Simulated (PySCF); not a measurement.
**N2O (nitrous oxide) at BHLYP/cc-pVTZ**

What is the vertical ionisation energy of N2O (nitrous oxide) at BHLYP/cc-pVTZ? 

The calculation is run with PySCF 2.14.0.

1 further run of the same task is left out (set aside as unsound or not needed).

**The experiment to reproduce.**

From NIST CCCBDB, for the gas: dipole moment 0.17 D.

The runs below are set against these values where they give the same quantity.

### Step 1. Starting point

The species is N2O (3 atoms), meant as a singlet with charge 0. As SMILES, `N#[N+][O-]`. The shape is that of a PBE0-D4/def2-TZVP optimisation.

Bond lengths: N1–N2 1.118 Å, N2–O3 1.174 Å. Angles: N1–N2–O3 180.0°.

### Step 2. The energy at BHLYP/cc-pVTZ

File mol.xyz:

```xyz
3
N2O
N     -0.511700     1.001300    -0.167900
N     -0.008400     0.016500    -0.002800
O      0.520100    -1.017800     0.170700
```

File job.py:

```python
# N#[N+][O-]
from pyscf import gto, dft

mol = gto.M(
    atom='mol.xyz',
    max_memory=1860,
    spin=0,
    basis='cc-pvtz',
    verbose=3,
)

myscf = dft.RKS(mol)
myscf.xc = 'bhandhlyp'
myscf.conv_tol = 1e-10
myscf.grids.level = 5
myscf.kernel()
if not myscf.converged:
    myscf = myscf.newton().run(myscf.mo_coeff, myscf.mo_occ)

e_tot = myscf.e_tot
print('E(%s) = %.9f' % ('BHLYP', e_tot))
```

Command:

```sh
$ OMP_NUM_THREADS=1 python job.py
```

Standard output:

```text
converged SCF energy = -184.622594465666
E(BHLYP) = -184.622594466
```

Run time: 3.9 s. Hardware: 1 thread of AMD EPYC 9B45 (Zen 5), shared host; peak memory 0.42 GiB.

### Step 3. The doublet cation, same level

File run.py:

```python
from pyscf import gto, dft

mol = gto.Mole()
mol.atom = '''
N     -0.966973     1.892183    -0.317285
N     -0.015874     0.031180    -0.005291
O      0.982847    -1.923363     0.322576
'''
mol.verbose = 3
mol.spin = 1
mol.max_memory = 1860
mol.basis = 'cc-pvtz'
mol.charge = 1
mol.unit = 'bohr'
mol.build()

mf = dft.UKS(mol, xc='bhandhlyp')
mf.grids.level = 5
mf.conv_tol = 1e-10
mf.kernel()
if not mf.converged:
    mf = mf.newton().run(mf.mo_coeff, mf.mo_occ)

e_tot = mf.e_tot
print('Final energy', e_tot)
```

Command:

```sh
$ OMP_NUM_THREADS=1 python run.py
```

Standard output:

```text
converged SCF energy = -184.15983703783  <S^2> = 0.7949906  2S+1 = 2.0444956
Final energy -184.15983703782967
```

It took 8.4 s on 1 thread of AMD EPYC 9B45 (Zen 5), shared host; peak memory 0.44 GiB.

### Step 4. What came out

Level: BHLYP/cc-pVTZ.

```
                                          quantity          value
                         singlet N2O: total energy  -184.62259 Eh
                        singlet N2O: dipole moment         0.22 D
                          singlet N2O: HOMO energy      -11.15 eV
                          singlet N2O: LUMO energy        1.12 eV
                        singlet N2O: HOMO–LUMO gap       12.27 eV
                      doublet cation: total energy  -184.15984 Eh
doublet cation: HOMO energy (highest over α and β)      -21.03 eV
 doublet cation: LUMO energy (lowest over α and β)      -14.08 eV
                              doublet cation: ⟨S²⟩          0.795
vertical ionisation energy (to the doublet cation)      12.592 eV
```

The vertical ionisation energy comes to 12.59 eV (290 kcal/mol). −ε(HOMO) before ionisation, 11.15 eV, is 1.45 eV below this ionisation energy. Mulliken charges (singlet N2O) run from -0.22 on O3 to +0.36 on N2. At BHLYP/cc-pVTZ: The measured dipole moment is 0.17 D (NIST CCCBDB); the computed value is 0.05 D (32 %) too high. Mulliken charges (doublet cation) run from +0.22 on O3 to +0.52 on N2; they depend strongly on the basis.
